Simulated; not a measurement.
A calculation on 2H MoS2 returned lattice constant a 3.122 Å, lattice parameter c 12.132 Å, equilibrium volume per atom 17.07 Å³/atom.

For reference: lattice constant a 3.16 Å (measured, 300 K, no zero-point or thermal correction; as tabulated in arXiv:1605.07067); lattice parameter c 12.294 Å (measured, 300 K, not corrected to a static lattice; as tabulated in arXiv:1605.07067).

### Question
Which level of theory produced these numbers?
(A) revPBE
(B) r²SCAN-D4
(C) PBE
(D) PBE0-D4

### Answer
D, PBE0-D4

The others give: revPBE 3.203 Å, 17.813 Å, 26.38 Å³/atom; PBE 3.185 Å, 14.797 Å, 21.67 Å³/atom; r²SCAN-D4 3.174 Å, 12.486 Å, 18.16 Å³/atom.

Unless a cell is named, each level is at its own relaxed cell (PBE 21.67, PBE0-D4 17.07, r²SCAN-D4 18.16, revPBE 26.38 Å³/atom).

The crystal itself was run without spin with revPBE, PBE, r²SCAN-D4; a magnetic state was not tried in these runs.

Caveats: for a layered or molecular solid the relaxed cell lies over 5 % above the published volume, where the minimum can be shallow (revPBE, PBE); the cell comes from a level without a dispersion term, which matters for the spacing of layers, chains or molecules (revPBE, PBE). The program's density-functional and Hartree–Fock values are scalar-relativistic unless marked +SOC, with PAW data made under PBE.
